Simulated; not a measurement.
**AlNH (quartet): inputs that go wrong at distance Al1–H3 = 5.478 Å**

3 inputs are run for AlNH (quartet) as typed; the log has to tell whether the result can be used and what must change.

Method: the settings change from run to run; program: unnamed code, Gaussian basis.

13 further runs of the same task are left out: 10 that didn't finish, 3 set aside as unsound or not needed.

**1. The system**

The geometry derives from a PBE0/def2-TZVP stationary point (not a proven minimum). One bond is set to the value named and the two fragments are kept rigid.

3 atoms, charge 0, spin multiplicity 4.

Atoms are counted from 1 here; the program's logs count them from 0.

Bond lengths: Al1–N2 1.919 Å.

Coordinates:

```xyz
3
AlHN
Al    0.00000   -0.18594    0.57268
N     0.00000    0.02624   -1.33449
H     0.00000    4.61289    3.21459
```

**2. Attempt 1**

The input, in.yaml:

```yaml
crystal:
  periodic: [false, false, false]
  atoms:
    - {symbol: Al, position_ang: [0.000000, -0.185945, 0.572677]}
    - {symbol: N, position_ang: [0.000000, 0.026243, -1.334491]}
    - {symbol: H, position_ang: [0.000000, 4.612889, 3.214585]}
basis:
  gaussian: {orbitals: 6-31G}
magnetization: {spin_polarized: false, initial_magnetization: 3}
correlation: {method: fic_mrcisd_q_relaxed, electrons: outside_noble_gas, active_space: {window: {electrons: 3, orbitals: 7}, states: [{multiplicity: 4, weights: [1, 0.5]}]}}
```

Started as:

```sh
$ dft run in.yaml --threads 1 --pin off --events-out ev --progress --plain --max-ram 2393MiB
```

The program printed:

```text
Functional definition: HF
  name "HF"
  cite "Fock, Z. Phys. 61, 126 (1930) doi:10.1007/BF01340294"
  parent pbe
  exchange = exact_x
  correlation = 0
493 factors; integrals over basis functions are off by at most 1.1e-7 eV
mean field evaluation 1: about -8070.5985 eV, gradient 2.3e1 eV
mean field evaluation 2: about -8070.6225 eV, gradient 2.3e1 eV
mean field evaluation 4: about -8072.6542 eV, gradient 1.3e1 eV
mean field evaluation 8: about -8074.2653 eV, gradient 8.3e-1 eV
mean field evaluation 16: about -8074.2749 eV, gradient 3.6e-2 eV
mean field evaluation 32: about -8064.2614 eV, gradient 3.6e1 eV
mean field evaluation 64: about -8074.8324 eV, gradient 1.5e-4 eV
mean field evaluation 96: about -8074.8265 eV, gradient 2.1e-1 eV
mean field evaluation 128: about -8074.7848 eV, gradient 8.8e-1 eV
mean field evaluation 160: about -8074.3998 eV, gradient 8.9e-1 eV
mean field evaluation 192: about -8074.2745 eV, gradient 3.4e-3 eV
mean field evaluation 224: about -8074.2745 eV, gradient 4.6e-2 eV
mean field evaluation 256: about -8074.2480 eV, gradient 2.9e-1 eV
mean field -8074.83240722 eV, -296.7446176472 hartree, gradient 2.9e-6 eV, S^2 3.750000; 16 other end points of the search recorded, 0 dependent functions left out
[... 1 line left out ...]
state -8074.78003017 eV, -296.7426928262 hartree
state -8068.16195111 eV, -296.4994829068 hartree
contracted CI cycle   1: correlation 0.00000000 eV, 0.0000000000 hartree, residual 1.15e1 eV
contracted CI cycle   2: correlation -2.53188595 eV, -0.0930450924 hartree, residual 2.63e0 eV
contracted CI cycle   3: correlation -2.71165877 eV, -0.0996516219 hartree, residual 9.27e-1 eV
contracted CI cycle   4: correlation -2.73531297 eV, -0.1005208977 hartree, residual 3.42e-1 eV
contracted CI cycle   5: correlation -2.73809570 eV, -0.1006231612 hartree, residual 1.36e-1 eV
contracted CI cycle   6: correlation -2.73854486 eV, -0.1006396673 hartree, residual 5.38e-2 eV
contracted CI cycle   7: correlation -2.73862665 eV, -0.1006426731 hartree, residual 2.26e-2 eV
contracted CI cycle   8: correlation -2.73864186 eV, -0.1006432321 hartree, residual 9.28e-3 eV
contracted CI cycle   9: correlation -2.73864450 eV, -0.1006433291 hartree, residual 4.48e-3 eV
contracted CI cycle  10: correlation -2.73864516 eV, -0.1006433534 hartree, residual 2.40e-3 eV
contracted CI cycle  11: correlation -2.73864537 eV, -0.1006433611 hartree, residual 1.27e-3 eV
state -8074.78003017 eV, -296.7426928262 hartree; corrected -8077.76867507 eV, -296.8525235006 hartree
contracted CI cycle   1: correlation 0.00000000 eV, 0.0000000000 hartree, residual 1.13e1 eV
contracted CI cycle   2: correlation -2.54476440 eV, -0.0935183667 hartree, residual 3.47e0 eV
contracted CI cycle   3: correlation -2.83277375 eV, -0.1041025151 hartree, residual 1.38e0 eV
contracted CI cycle   4: correlation -2.89060537 eV, -0.1062277879 hartree, residual 5.63e-1 eV
contracted CI cycle   5: correlation -2.90591377 eV, -0.1067903612 hartree, residual 4.51e-1 eV
contracted CI cycle   6: correlation -2.92143339 eV, -0.1073606967 hartree, residual 5.94e-1 eV
contracted CI cycle   7: correlation -2.95944533 eV, -0.1087576097 hartree, residual 1.05e0 eV
contracted CI cycle   8: correlation -2.89420291 eV, -0.1063599952 hartree, residual 1.14e0 eV
contracted CI cycle   9: correlation -2.94737056 eV, -0.1083138703 hartree, residual 8.95e-1 eV
contracted CI cycle  10: correlation -2.99625558 eV, -0.1101103617 hartree, residual 1.10e0 eV
contracted CI cycle  11: correlation -3.08667717 eV, -0.1134332937 hartree, residual 1.13e0 eV
contracted CI cycle  12: correlation -2.70615737 eV, -0.0994494490 hartree, residual 2.48e0 eV
contracted CI cycle  13: correlation -3.06455864 eV, -0.1126204527 hartree, residual 1.45e0 eV
contracted CI cycle  14: correlation -3.20095339 eV, -0.1176328673 hartree, residual 1.87e0 eV
contracted CI cycle  15: correlation -2.95908236 eV, -0.1087442710 hartree, residual 2.10e0 eV
contracted CI cycle  16: correlation -3.07268392 eV, -0.1129190512 hartree, residual 9.46e-1 eV
[... 496 lines left out ...]
contracted CI cycle 253: correlation -2.73512217 eV, -0.1005138857 hartree, residual 4.46e-1 eV
contracted CI cycle 254: correlation -2.74933993 eV, -0.1010363789 hartree, residual 8.84e-1 eV
contracted CI cycle 255: correlation -2.74732846 eV, -0.1009624587 hartree, residual 9.19e-1 eV
contracted CI cycle 256: correlation -2.73733423 eV, -0.1005951774 hartree, residual 4.16e-1 eV
contracted CI cycle 257: correlation -2.74219467 eV, -0.1007737952 hartree, residual 4.62e-1 eV
contracted CI cycle 258: correlation -2.71054544 eV, -0.0996107077 hartree, residual 1.81e0 eV
contracted CI cycle 259: correlation -2.75867189 eV, -0.1013793219 hartree, residual 2.17e0 eV
contracted CI cycle 260: correlation -2.73941728 eV, -0.1006717283 hartree, residual 4.98e-1 eV
contracted CI cycle 261: correlation -2.73370755 eV, -0.1004618995 hartree, residual 6.90e-1 eV
contracted CI cycle 262: correlation -2.73059814 eV, -0.1003476307 hartree, residual 6.60e-1 eV
contracted CI cycle 263: correlation -2.74352782 eV, -0.1008227878 hartree, residual 6.47e-1 eV
contracted CI cycle 264: correlation -2.74219885 eV, -0.1007739490 hartree, residual 8.10e-1 eV
contracted CI cycle 265: correlation -2.74591971 eV, -0.1009106880 hartree, residual 1.56e0 eV
contracted CI cycle 266: correlation -2.73517127 eV, -0.1005156900 hartree, residual 4.10e-1 eV
contracted CI cycle 267: correlation -2.85096289 eV, -0.1047709539 hartree, residual 5.27e0 eV
contracted CI cycle 268: correlation -2.74779435 eV, -0.1009795798 hartree, residual 1.66e0 eV
contracted CI cycle 269: correlation -2.73438056 eV, -0.1004866320 hartree, residual 8.00e-1 eV
contracted CI cycle 270: correlation -2.74214017 eV, -0.1007717926 hartree, residual 9.52e-1 eV
contracted CI cycle 271: correlation -2.71007319 eV, -0.0995933529 hartree, residual 1.45e0 eV
contracted CI cycle 272: correlation -2.88266940 eV, -0.1059361466 hartree, residual 6.11e0 eV
contracted CI cycle 273: correlation -2.77764509 eV, -0.1020765742 hartree, residual 2.56e0 eV
contracted CI cycle 274: correlation -2.69788720 eV, -0.0991455259 hartree, residual 2.91e0 eV
contracted CI cycle 275: correlation -2.65625404 eV, -0.0976155353 hartree, residual 2.39e0 eV
contracted CI cycle 276: correlation -3.02528182 eV, -0.1111770562 hartree, residual 4.10e0 eV
contracted CI cycle 277: correlation -3.02452135 eV, -0.1111491096 hartree, residual 3.97e0 eV
contracted CI cycle 278: correlation -2.74011958 eV, -0.1006975372 hartree, residual 8.72e-1 eV
contracted CI cycle 279: correlation -2.75807779 eV, -0.1013574894 hartree, residual 4.54e-1 eV
contracted CI cycle 280: correlation -2.73766667 eV, -0.1006073943 hartree, residual 6.76e-1 eV
contracted CI cycle 281: correlation -2.74318057 eV, -0.1008100264 hartree, residual 4.66e-1 eV
contracted CI cycle 282: correlation -2.73166457 eV, -0.1003868212 hartree, residual 1.37e0 eV
contracted CI cycle 283: correlation -2.73883813 eV, -0.1006504448 hartree, residual 1.73e0 eV
contracted CI cycle 284: correlation -2.87355177 eV, -0.1056010799 hartree, residual 3.27e0 eV
contracted CI cycle 285: correlation -2.73562569 eV, -0.1005323898 hartree, residual 8.68e-1 eV
contracted CI cycle 286: correlation -2.74744049 eV, -0.1009665759 hartree, residual 3.19e-1 eV
contracted CI cycle 287: correlation -2.73348122 eV, -0.1004535819 hartree, residual 2.13e0 eV
contracted CI cycle 288: correlation -2.74406277 eV, -0.1008424467 hartree, residual 3.63e-1 eV
contracted CI cycle 289: correlation -2.74114227 eV, -0.1007351205 hartree, residual 2.42e-1 eV
contracted CI cycle 290: correlation -2.74326436 eV, -0.1008131059 hartree, residual 3.47e-1 eV
contracted CI cycle 291: correlation -2.72344980 eV, -0.1000849342 hartree, residual 1.13e0 eV
contracted CI cycle 292: correlation -2.73294282 eV, -0.1004337960 hartree, residual 2.89e-1 eV
contracted CI cycle 293: correlation -2.72957054 eV, -0.1003098673 hartree, residual 6.19e-1 eV
contracted CI cycle 294: correlation -2.73363349 eV, -0.1004591778 hartree, residual 9.00e-1 eV
contracted CI cycle 295: correlation -2.75955710 eV, -0.1014118528 hartree, residual 8.41e-1 eV
contracted CI cycle 296: correlation -2.72734066 eV, -0.1002279207 hartree, residual 1.13e0 eV
contracted CI cycle 297: correlation -2.74398641 eV, -0.1008396407 hartree, residual 3.47e-1 eV
contracted CI cycle 298: correlation -2.77138721 eV, -0.1018466016 hartree, residual 3.12e0 eV
contracted CI cycle 299: correlation -2.73766391 eV, -0.1006072931 hartree, residual 4.52e-1 eV
contracted CI cycle 300: correlation -2.72982541 eV, -0.1003192335 hartree, residual 5.83e-1 eV
state -8068.16195111 eV, -296.4994829068 hartree; corrected -8072.77890304 eV, -296.6691527607 hartree
WARN: the results are in doubt because the states' residual is 5.8e-1 eV, above 1.5e-3 eV
Total energy: -8076.10541773 eV, -296.7913999206 hartree
In doubt: the states' residual is 5.8e-1 eV, above 1.5e-3 eV
```

Wall time 14 s (1 thread of Intel Xeon 6975P-C, shared host).

Diagnosis: The run did not converge.

**3. Attempt 2**

The input, in.yaml:

```yaml
crystal:
  periodic: [false, false, false]
  atoms:
    - {symbol: Al, position_ang: [0.000000, -0.185945, 0.572677]}
    - {symbol: N, position_ang: [0.000000, 0.026243, -1.334491]}
    - {symbol: H, position_ang: [0.000000, 4.612889, 3.214585]}
basis:
  gaussian: {orbitals: "6-31G*", fitting: {mean_field: def2-universal-jkfit}}
magnetization: {spin_polarized: false, initial_magnetization: 3}
correlation: {method: sc_nevpt2, electrons: outside_noble_gas, active_space: {window: {electrons: 5, orbitals: 5}, places: [1, 2]}}
```

Launched as before.

The program printed:

```text
Error: invalid value for `correlation.active_space`: name one of window, places and ras
```

It took 0.03 s on 1 thread of Intel Xeon 6975P-C, shared host.

Diagnosis: The run was refused. The active space is defined twice. To mend it, keep one definition.

**4. Attempt 3**

The input, in.yaml:

```yaml
crystal:
  periodic: [false, false, false]
  atoms:
    - {symbol: Al, position_ang: [0.000000, -0.185945, 0.572677]}
    - {symbol: N, position_ang: [0.000000, 0.026243, -1.334491]}
    - {symbol: H, position_ang: [0.000000, 4.612889, 3.214585]}
basis:
  gaussian: {orbitals: cc-pVDZ}
correlation: {method: sc_nevpt2, electrons: outside_noble_gas, active_space: {window: {electrons: 5, orbitals: 5}}}
magnetization: {spin_polarized: true, initial_magnetization: 3}
```

Same command.

The program printed:

```text
Error: invalid value for `correlation.active_space`: it starts from restricted Hartree–Fock orbitals; set hamiltonian.xc: hf without magnetization.spin_polarized
```

Wall time 0.03 s (1 thread of Intel Xeon 6975P-C, shared host).

What is wrong: The run was refused. An active space is asked on unrestricted orbitals. Fix: drop spin_polarized: true.

**5. How the runs ended**

```csv
attempt,level,ended,cause,time
1,"MRCISD+Q(relaxed)(3,7)/6-31G",not converged,see the log,14 s
2,"NEVPT2(5,5)/6-31G*",refused,the active space is defined twice,0.03 s
3,"NEVPT2(5,5)/cc-pVDZ",refused,an active space is asked on unrestricted orbitals,0.03 s
```

1 not converged, 2 refused.
